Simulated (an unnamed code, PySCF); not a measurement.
System: 1H-pyrrole, C4H5N, net charge 0, singlet state. SMILES: c1cc[nH]c1
Geometry: optimised at B3LYP-D3(BJ)/def2-TZVP (unnamed code).

B3LYP/6-311+G** beside other levels, property by property. Terms: atomisation electronic, to ground-state atoms; dispersion terms only where a functional's name holds one; non-relativistic; 6-311+G** with 5d; spin-orbit terms left out; frozen cores in correlated levels; open shells spin-unrestricted; six Cartesian d functions in 6-31G* and its kin unless marked 5d. Basis-set limits of correlation are two-point, X^-3; Hartree-Fock from the larger set. The bracket is a focal-point correction in the basis named. First-principles rows: single points at B3LYP-D3(BJ) geometries (unnamed code), with unscaled harmonic terms from B3LYP/6-31G* at its own minima, enthalpies of formation by atomisation with measured atoms.

Measured values: G2/97 table in ASE (Curtiss et al.); NIST CCCBDB, as tabulated in the package chemicals; they hold spin-orbit and core effects, anharmonicity. Microwave work gives pyrrole a somewhat smaller dipole moment than the tabulated one, so small differences from it mean little. For c1cc[nH]c1 (enthalpy of formation at 298 K) the tabulated value and RI-MP2/CBS(cc-pVTZ,cc-pVQZ)+[CCSD(T)-MP2]/cc-pVTZ (unnamed code) part by 3.6 kcal/mol: pyrrole is rigid, so another conformer is no explanation; core correlation, left out by the frozen cores, and the remaining basis-set error are likely parts of it. Coupled cluster (unnamed code) is a level with limits of its own, used here on species with T1 under 0.025 (0.045 for open shells) and stable references: RI-MP2/CBS(cc-pVTZ,cc-pVQZ)+[CCSD(T)-MP2]/cc-pVTZ.

```tsv
property	B3LYP/6-311+G** (unnamed code)	B3LYP/STO-3G (unnamed code)	B3LYP/6-31G* (unnamed code)	M06-2X/6-31G* (5d) (PySCF)	to compare with
atomisation energy (kcal/mol)	1060.4	1195.1	1063.5	1072.5	1069.0 coupled cluster
size of the dipole moment (D)	1.89	1.99	1.91	1.95	1.84 measured
enthalpy of formation at 298 K (kcal/mol)	38.0	-96.7	35.0	25.9	25.9 measured
```

As the rows show:
- atomisation energy: B3LYP/6-311+G** lies 8.6 kcal/mol below coupled cluster.
- size of the dipole moment: B3LYP/6-311+G** lies 0.05 D above the measured value.
- enthalpy of formation at 298 K: B3LYP/6-311+G** lies 12.1 kcal/mol above the measured value.

The properties are those with a value to compare with, at most eight drawn at random. No case is left out for the size of its miss. Left out are saddle points of the reference geometry, anions that the best level run finds unbound, excited spin states, species near biochemistry, cases with under five habitual levels, runs that failed or whose electronic state is in doubt, and table entries that another table contradicts.
